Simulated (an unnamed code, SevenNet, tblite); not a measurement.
**Ladder of methods for the c axis length of 2H WS₂**

Reference value: 12.323 Å (measured, 300 K, not corrected to a static lattice; as tabulated in arXiv:1605.07067).

```json
[
 {"level (code)": "GFN2-xTB (tblite)", "value (Å)": "11.787", "difference (%)": "-4.35"},
 {"level (code)": "SevenNet-l3i5", "value (Å)": "14.472", "difference (%)": "+17.4"},
 {"level (code)": "LDA (unnamed code)", "value (Å)": "12.158", "difference (%)": "-1.34"},
 {"level (code)": "PBE (unnamed code)", "value (Å)": "14.888", "difference (%)": "+21"},
 {"level (code)": "rVV10 (unnamed code)", "value (Å)": "12.480", "difference (%)": "+1.27"},
 {"level (code)": "r²SCAN+rVV10 (unnamed code)", "value (Å)": "12.491", "difference (%)": "+1.36"},
 {"level (code)": "HSE06 (unnamed code)", "value (Å)": "14.262", "difference (%)": "+15.7"}
]
```

The reference is not for a static lattice or low temperature, so close values are not ranked against it. Off by more than 1.75 %, or 2.45 % on the side where a correction would as a rule narrow the miss (bounds picked here): PBE (+21 %), SevenNet-l3i5 (+17.4 %), HSE06 (+15.7 %), GFN2-xTB (-4.35 %).

The measured value isn't corrected to a static lattice, so vibrations enter the comparison. The crystal itself was run without spin with LDA, PBE, HSE06; a magnetic state was not tried in these runs. Density-functional levels without +SOC have no spin–orbit coupling. GFN2-xTB: the method was fitted mainly to molecules. GFN2-xTB: the run uses a supercell at the zone centre in place of a k mesh. SevenNet-l3i5: the potential was trained on PBE and PBE+U data without a dispersion term, and its long c axis resembles that of PBE. LDA: LDA has no dispersion term either, though it tends to give short spacings of layers, chains or molecules. PBE, HSE06: for a layered or molecular solid the relaxed cell lies over 5 % above the published volume, where the minimum can be shallow. PBE, HSE06: the cell comes from a level without a dispersion term, which matters for the spacing of layers, chains or molecules. Cutoffs and k meshes differ between the levels. The unnamed code's density-functional and Hartree–Fock values are scalar-relativistic unless marked +SOC, with PAW data made under PBE.

Machine-learned potentials (SevenNet-l3i5) are trained on DFT data: a solid inside that data is no test of them.

Differences are worked out from the printed values.

The unnamed code is a first-principles code.
